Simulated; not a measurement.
Rock-salt RbI was calculated with PBEsol (plane waves, PAW).

Numerical settings: plane-wave cutoff 520 eV, 8×8×8 k mesh, Fermi–Dirac smearing 0.01 eV, scalar-relativistic PAW data made under PBE.

The volume scan:

| V (Å³/atom) | E − E_lowest (meV/atom) | P (GPa) |
|---|---|---|
| 45.595 | 6.81 | 0.800 |
| 46.565 | 2.89 | 0.499 |
| 47.535 | 0.69 | 0.234 |
| 48.505 | 0.00 | -0.001 |
| 49.475 | 0.65 | -0.209 |
| 50.446 | 2.49 | -0.393 |
| 51.416 | 5.37 | -0.555 |

Q: What bulk modulus B0 and pressure derivative B′ does a third-order Birch–Murnaghan fit give?

A: V0 = 48.499 Å³/atom, B0 = 11.1 GPa, B′ = 5.1 (fit to the energies at full precision).

Measured, for comparison: bulk modulus 13.1 GPa (4 K, zero-point motion not removed; as tabulated in Doll and Stoll (1998), arXiv:cond-mat/9801031); equilibrium volume per atom 47.89 Å³/atom (low temperature, zero-point motion not removed; as tabulated in Doll and Stoll (1998), arXiv:cond-mat/9801031). Computed (rounded) less measured: bulk modulus -15 %, equilibrium volume per atom +1.3 %.

Spin–orbit coupling is not included.

Cost on a shared machine: about 40 core-seconds (a rough figure).

The program is an electronic-structure code.
